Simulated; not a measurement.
# AlB− (quartet): one geometry, many settings at distance B1–Al2 = 4.450 Å

Aim: run AlB− (quartet) at one geometry under a spread of methods and options, and see what each costs and gives.

The runs use an electronic-structure code, Gaussian basis; the settings change from run to run.

20 further runs of the same task are left out: 2 for a mislabelled method, 16 that didn't finish, 2 set aside as unsound or not needed.

**1. What is computed**

The geometry derives from a PBE0/def2-TZVPD stationary point (not a proven minimum). One bond is set to the value named and the two fragments are kept rigid.

2 atoms, charge -1, spin multiplicity 4.

Atoms are counted from 1 here; the program's logs count them from 0.

No contacts short enough for the rule that draws bonds.

**2. CCSD on UHF/STO-3G**

Input file in.yaml:

```yaml
crystal:
  periodic: [false, false, false]
  atoms:
    - {symbol: B, position_ang: [0.000000, 0.000000, 0.000000]}
    - {symbol: Al, position_ang: [0.000000, 0.000000, 4.450000]}
basis:
  gaussian: {orbitals: STO-3G}
total_charge: -1
magnetization: {spin_polarized: true, initial_magnetization: 3}
correlation: {method: ccsd, electrons: valence, diis_vectors: 1}
scf: {lower_state_search: full}
```

Run with:

```sh
$ dft run in.yaml --threads 1 --pin off --events-out ev --progress --plain --max-ram 2393MiB
```

Standard output, cut to the lines that bear on the results:

```text
Functional definition: HF
  name "HF"
  cite "Fock, Z. Phys. 61, 126 (1930) doi:10.1007/BF01340294"
  parent pbe
[...]
148 factors; integrals over basis functions are off by at most 1.0e-5 eV
[...]
mean field -7148.96536467 eV, -262.7196314089 hartree, gradient 1.5e-9 eV, S^2 3.750351; 38 other end points of the search recorded, 0 dependent functions left out
determinant -7148.96536467 eV, -262.7196314089 hartree, with singles and doubles -7150.19062781 eV, -262.7646589987 hartree
determinant -7148.96255835 eV, -262.7195282786 hartree, with singles and doubles -7150.18810671 eV, -262.7645663502 hartree
determinant -7148.93914068 eV, -262.7186676950 hartree, with singles and doubles -7150.16717623 eV, -262.7637971690 hartree
determinant -7148.80834924 eV, -262.7138611982 hartree, with singles and doubles -7150.04238629 eV, -262.7592112234 hartree
determinant -7148.79060200 eV, -262.7132089990 hartree, with singles and doubles -7150.02628433 eV, -262.7586194872 hartree
determinant -7148.08835628 eV, -262.6874019451 hartree, with singles and doubles -7148.77779548 eV, -262.7127383682 hartree
determinant -7147.94112318 eV, -262.6819912283 hartree, with singles and doubles -7148.63749487 eV, -262.7075824159 hartree
determinant -7146.52768683 eV, -262.6300484004 hartree, with singles and doubles -7148.76576115 eV, -262.7122961149 hartree
[...]
determinant -7145.82058437 eV, -262.6040628644 hartree, with singles and doubles -7147.24352931 eV, -262.6563551265 hartree
determinant -7145.81662949 eV, -262.6039175254 hartree, with singles and doubles -7147.17237143 eV, -262.6537401227 hartree
determinant -7145.81415176 eV, -262.6038264706 hartree, with singles and doubles -7147.22607330 eV, -262.6557136299 hartree
determinant -7145.73566651 eV, -262.6009421905 hartree, with singles and doubles -7147.17353696 eV, -262.6537829550 hartree
determinant -7145.71988181 eV, -262.6003621135 hartree, with singles and doubles -7147.15810877 eV, -262.6532159797 hartree
determinant -7148.96536467 eV, -262.7196314089 hartree, with singles and doubles -7150.19048057 eV, -262.7646535879 hartree
determinant -7148.96255835 eV, -262.7195282786 hartree, with singles and doubles -7150.18788308 eV, -262.7645581316 hartree
determinant -7148.93914068 eV, -262.7186676950 hartree, with singles and doubles -7150.16583223 eV, -262.7637477780 hartree
determinant -7148.80834924 eV, -262.7138611982 hartree, with singles and doubles -7150.04045515 eV, -262.7591402554 hartree
determinant -7148.79060200 eV, -262.7132089990 hartree, with singles and doubles -7150.02365873 eV, -262.7585229982 hartree
6 core orbitals not correlated: weight in the atoms' cores, before any rotation towards them, 1.000 or more for the frozen orbitals, at most 0.000 for the correlated occupied ones
reference -7148.96536467 eV, -262.7196314089 hartree; 5, 2 occupied and 3, 6 virtual orbitals, 148 factors
second order -0.62594334 eV of doubles, -0.00000000 eV of singles
cycle   1  -1.22511840 eV  change   -2.5e-6 eV  update   6.7e-6
Total energy: -7150.19048307 eV, -262.7646536796 hartree
```

It took 1.2 s on 1 thread of Arm Neoverse V1, shared host.

From the report: ⟨S²⟩ of the determinant 3.750 (pure quartet: 3.75); correlation -1.2251 eV; T1 0.003; largest double amplitude 0.17.

**3. CCSDT on UHF/def2-SVP**

Input file in.yaml:

```yaml
crystal:
  periodic: [false, false, false]
  atoms:
    - {symbol: B, position_ang: [0.000000, 0.000000, 0.000000]}
    - {symbol: Al, position_ang: [0.000000, 0.000000, 4.450000]}
basis:
  gaussian: {orbitals: def2-SVP}
total_charge: -1
magnetization: {spin_polarized: true, initial_magnetization: 3}
hamiltonian: {pseudopotentials: {relativity: none}}
correlation: {method: ccsdt, electrons: outside_noble_gas}
accuracy: high
output: {forces: true}
```

The command is unchanged.

Standard output, cut to the lines that bear on the results:

```text
Functional definition: HF
  name "HF"
  cite "Fock, Z. Phys. 61, 126 (1930) doi:10.1007/BF01340294"
  parent pbe
[...]
519 factors; integrals over basis functions are off by at most 3.8e-9 eV
[...]
mean field -7246.04458908 eV, -266.2872271033 hartree, gradient 1.3e-8 eV, S^2 3.767903; 47 other end points of the search recorded, 0 dependent functions left out
determinant -7246.04458908 eV, -266.2872271033 hartree, with singles and doubles -7249.02734583 eV, -266.3968413921 hartree
determinant -7246.02133420 eV, -266.2863725022 hartree, with singles and doubles -7248.99349667 eV, -266.3955974584 hartree
determinant -7245.73794202 eV, -266.2759580316 hartree, with singles and doubles -7248.59178652 eV, -266.3808348825 hartree
determinant -7245.67905367 eV, -266.2737939246 hartree, with singles and doubles -7248.60256143 eV, -266.3812308534 hartree
[...]
determinant -7245.63446366 eV, -266.2721552721 hartree, with singles and doubles -7248.54829375 eV, -266.3792365529 hartree
6 core orbitals not correlated: weight in the atoms' cores, before any rotation towards them, 1.000 or more for the frozen orbitals, at most 0.000 for the correlated occupied ones
reference -7246.04458908 eV, -266.2872271033 hartree; 5, 2 occupied and 21, 24 virtual orbitals, 519 factors
second order -2.04755437 eV of doubles, -0.00000000 eV of singles
cycle   1  -2.52174652 eV  change   -6.3e-1 eV  update   9.0e-2
[...]
cycle 110  -3.10664124 eV  change  -3.1e-10 eV  update  4.1e-10
WARN: these amplitudes may be one of several solutions (largest doubles amplitude 0.24, level shift 1.52 eV)
[...]
Total energy: -7249.15123032 eV, -266.4013940629 hartree
Atom 0 at     0.000000     0.000000     0.000000 Å, force    -0.000000    -0.000000     0.467500 eV/Å
Atom 1 at     0.000000     0.000000     4.450000 Å, force     0.000000     0.000000    -0.467500 eV/Å
Dipole moment:     0.000000     0.000000     0.822281 e Å
```

Wall time 53 s (1 thread of Arm Neoverse V1, shared host).

From the report: ⟨S²⟩ of the determinant 3.768 (pure quartet: 3.75); correlation -3.1066 eV; T1 0.057; largest double amplitude 0.24. The report flags that the cluster equations may have other roots.

**4. CASSCF(7,7)/6-31G***

Input file in.yaml:

```yaml
crystal:
  periodic: [false, false, false]
  atoms:
    - {symbol: B, position_ang: [0.000000, 0.000000, 0.000000]}
    - {symbol: Al, position_ang: [0.000000, 0.000000, 4.450000]}
basis:
  gaussian: {orbitals: "6-31G*"}
total_charge: -1
magnetization: {spin_polarized: false, initial_magnetization: 3}
correlation: {active_space: {window: {electrons: 7, orbitals: 7}, states: [{multiplicity: 4, weights: [1, 1]}]}}
output: {forces: true}
```

Same command.

Standard output, cut to the lines that bear on the results:

```text
Functional definition: HF
  name "HF"
  cite "Fock, Z. Phys. 61, 126 (1930) doi:10.1007/BF01340294"
  parent pbe
[...]
502 factors; integrals over basis functions are off by at most 1.4e-7 eV
[...]
mean field -7248.34477857 eV, -266.3717575081 hartree, gradient 1.4e-6 eV, S^2 3.750000; 20 other end points of the search recorded, 0 dependent functions left out
reference -7248.34477857 eV, -266.3717575081 hartree; 11, 8 occupied and 23, 26 virtual orbitals, 502 factors
state -7249.22530422 eV, -266.4041162288 hartree
state -7249.19855182 eV, -266.4031330962 hartree
the orbitals are reached from a further start. From the first start the search ends at -7249.05879683 eV, -266.3979971951 hartree
[...]
Total energy: -7249.21192802 eV, -266.4036246625 hartree
Atom 0 at     0.000000     0.000000     0.000000 Å, force     0.000000    -0.000000     0.145115 eV/Å
Atom 1 at     0.000000     0.000000     4.450000 Å, force    -0.000000     0.000000    -0.145115 eV/Å
Dipole moment:    -0.000000    -0.000000    -0.758441 e Å
```

Wall time 4.6 s (1 thread of Arm Neoverse V1, shared host).

From the report: 441 determinants; active occupations (of the averaged states) 2.00, 1.90, 1.00, 1.00, 0.53, 0.53, 0.05.

**5. MP2 on UHF/aug-cc-pVDZ**

Input file in.yaml:

```yaml
crystal:
  periodic: [false, false, false]
  atoms:
    - {symbol: B, position_ang: [0.000000, 0.000000, 0.000000]}
    - {symbol: Al, position_ang: [0.000000, 0.000000, 4.450000]}
basis:
  gaussian: {orbitals: aug-cc-pVDZ}
total_charge: -1
magnetization: {spin_polarized: true, initial_magnetization: 3}
correlation: {method: mp2, electrons: outside_noble_gas}
```

Same command.

Standard output, cut to the lines that bear on the results:

```text
Functional definition: HF
  name "HF"
  cite "Fock, Z. Phys. 61, 126 (1930) doi:10.1007/BF01340294"
  parent pbe
[...]
503 factors; integrals over basis functions are off by at most 3.1e-4 eV
[...]
mean field -7249.45192568 eV, -266.4124444138 hartree, gradient 1.2e-6 eV, S^2 3.779008; 30 other end points of the search recorded, 0 dependent functions left out
6 core orbitals not correlated: weight in the atoms' cores, before any rotation towards them, 1.000 or more for the frozen orbitals, at most 0.000 for the correlated occupied ones
reference -7249.45192568 eV, -266.4124444138 hartree; 5, 2 occupied and 39, 42 virtual orbitals, 503 factors
second order -2.29321756 eV of doubles, -0.00000000 eV of singles
Total energy: -7251.74514324 eV, -266.4967186046 hartree
```

It took 6 s on 1 thread of Arm Neoverse V1, shared host.

From the report: ⟨S²⟩ of the determinant 3.779 (pure quartet: 3.75).

**6. CCSD on UHF/6-31++G****

Input file in.yaml:

```yaml
crystal:
  periodic: [false, false, false]
  atoms:
    - {symbol: B, position_ang: [0.000000, 0.000000, 0.000000]}
    - {symbol: Al, position_ang: [0.000000, 0.000000, 4.450000]}
basis:
  gaussian: {orbitals: "6-31++G**"}
total_charge: -1
magnetization: {spin_polarized: true, initial_magnetization: 3}
correlation: {method: ccsd, electrons: outside_noble_gas}
```

The command is unchanged.

Standard output, cut to the lines that bear on the results:

```text
Functional definition: HF
  name "HF"
  cite "Fock, Z. Phys. 61, 126 (1930) doi:10.1007/BF01340294"
  parent pbe
[...]
344 factors; integrals over basis functions are off by at most 4.8e-4 eV
[...]
mean field -7248.83223496 eV, -266.3896711998 hartree, gradient 2.1e-6 eV, S^2 3.764443; 43 other end points of the search recorded, 0 dependent functions left out
determinant -7248.83223496 eV, -266.3896711998 hartree, with singles and doubles -7251.86597229 eV, -266.5011589905 hartree
determinant -7248.79674337 eV, -266.3883669080 hartree, with singles and doubles -7251.81824570 eV, -266.4994050705 hartree
determinant -7248.68450421 eV, -266.3842421950 hartree, with singles and doubles -7251.59543178 eV, -266.4912168102 hartree
determinant -7248.67983906 eV, -266.3840707537 hartree, with singles and doubles -7251.66100108 eV, -266.4936264374 hartree
[...]
determinant -7248.49400539 eV, -266.3772414923 hartree, with singles and doubles -7251.55425391 eV, -266.4897035510 hartree
determinant -7248.46726057 eV, -266.3762586383 hartree, with singles and doubles -7251.42282272 eV, -266.4848735441 hartree
determinant -7248.37977748 eV, -266.3730436940 hartree, with singles and doubles -7251.58212535 eV, -266.4907278078 hartree
determinant -7248.37704598 eV, -266.3729433132 hartree, with singles and doubles -7251.66553136 eV, -266.4937929222 hartree
determinant -7247.21437721 eV, -266.3302160241 hartree, with singles and doubles -7251.46000446 eV, -266.4862399479 hartree
6 core orbitals not correlated: weight in the atoms' cores, before any rotation towards them, 1.000 or more for the frozen orbitals, at most 0.000 for the correlated occupied ones
reference -7248.83223496 eV, -266.3896711998 hartree; 5, 2 occupied and 31, 34 virtual orbitals, 344 factors
second order -2.05126424 eV of doubles, -0.00000000 eV of singles
cycle   1  -3.03704007 eV  change   -1.5e-6 eV  update   4.5e-6
Total energy: -7251.86927503 eV, -266.5012803638 hartree
```

Run time: 18 s. Hardware: 1 thread of Arm Neoverse V1, shared host.

From the report: ⟨S²⟩ of the determinant 3.764 (pure quartet: 3.75); correlation -3.0370 eV; T1 0.063; largest double amplitude 0.07.

**7. CCSD(T)/pcseg-2**

Input file in.yaml:

```yaml
crystal:
  periodic: [false, false, false]
  atoms:
    - {symbol: B, position_ang: [0.000000, 0.000000, 0.000000]}
    - {symbol: Al, position_ang: [0.000000, 0.000000, 4.450000]}
basis:
  gaussian: {orbitals: pcseg-2}
total_charge: -1
magnetization: {spin_polarized: true, initial_magnetization: 3}
hamiltonian: {xc: {name: B3LYP}}
correlation: {method: ccsd_t, electrons: outside_noble_gas}
output: {forces: true}
```

The command is unchanged.

Standard output, cut to the lines that bear on the results:

```text
Functional definition: B3LYP
  name "B3LYP"
  cite "Stephens, Devlin, Chabalowski & Frisch, J. Phys. Chem. 98, 11623 (1994) doi:10.1021/j100096a001"
  cite "Becke, Phys. Rev. A 38, 3098 (1988) doi:10.1103/PhysRevA.38.3098"
  cite "Lee, Yang & Parr, Phys. Rev. B 37, 785 (1988) doi:10.1103/PhysRevB.37.785"
  cite "Vosko, Wilk & Nusair, Can. J. Phys. 58, 1200 (1980) doi:10.1139/p80-159"
[...]
400 factors; integrals over basis functions are off by at most 9.4e-4 eV
[...]
mean field -7268.11871299 eV, -267.0984361944 hartree, gradient 7.4e-6 eV, S^2 3.753648; 10 other end points of the search recorded, 0 dependent functions left out
6 core orbitals not correlated: weight in the atoms' cores, before any rotation towards them, 1.000 or more for the frozen orbitals, at most 0.000 for the correlated occupied ones
reference -7248.83022730 eV, -266.3895974198 hartree; 5, 2 occupied and 53, 56 virtual orbitals, 400 factors
second order -2.61394445 eV of doubles, -0.17390009 eV of singles
cycle   1  -3.08842752 eV  change   -6.1e-1 eV  update   8.6e-2
[...]
cycle  31  -3.52861431 eV  change    8.6e-9 eV  update   2.8e-8
perturbative correction -0.13117845 eV, -0.0048207192 hartree
WARN: these amplitudes may be one of several solutions (largest doubles amplitude 0.08, level shift 2.26 eV)
[...]
Total energy: -7252.49002006 eV, -266.5240923229 hartree
Atom 0 at     0.000000     0.000000     0.000000 Å, force    -0.000000     0.000000     0.370783 eV/Å
Atom 1 at     0.000000     0.000000     4.450000 Å, force     0.000000    -0.000000    -0.370783 eV/Å
Dipole moment:     0.000000     0.000000     1.067526 e Å
```

Wall time 23 s (1 thread of Arm Neoverse V1, shared host); peak memory 0.3 GiB.

From the report: ⟨S²⟩ of the determinant 3.754 (pure quartet: 3.75); correlation -3.6598 eV; T1 0.023; largest double amplitude 0.08. The orbitals are Kohn-Sham ones, so correlation energy and T1 don't compare with those on Hartree-Fock orbitals. The report flags that the cluster equations may have other roots.

**8. All runs side by side**

 † marks a result that the program doubts.

| level | correlated | functions | energy (eV) | time |
| --- | --- | --- | --- | --- |
| CCSD on UHF/STO-3G | valence | 14 | -7150.1905 | 1.2 s |
| CCSDT on UHF/def2-SVP † | outside noble gas | 32 | -7249.1512 | 53 s |
| CASSCF(7,7)/6-31G* (mean of several states) |  | 34 | -7249.2119 | 4.6 s |
| MP2 on UHF/aug-cc-pVDZ | outside noble gas | 50 | -7251.7451 | 6 s |
| CCSD on UHF/6-31++G** | outside noble gas | 42 | -7251.8693 | 18 s |
| CCSD(T)/pcseg-2 (on B3LYP orbitals) † | outside noble gas | 64 | -7252.4900 | 23 s |

**9. Results**

| quantity | value |
| --- | --- |
| runs | 6 |
| quickest | CCSD on UHF/STO-3G, 1.2 s |
| slowest | CCSDT on UHF/def2-SVP †, 53 s |

**Reading.** Total energies in different bases, with other cores or another treatment of relativity can't be set against each other. CCSDT on UHF/def2-SVP † took 44 times as long as CCSD on UHF/STO-3G; the jobs differ in more than the method.
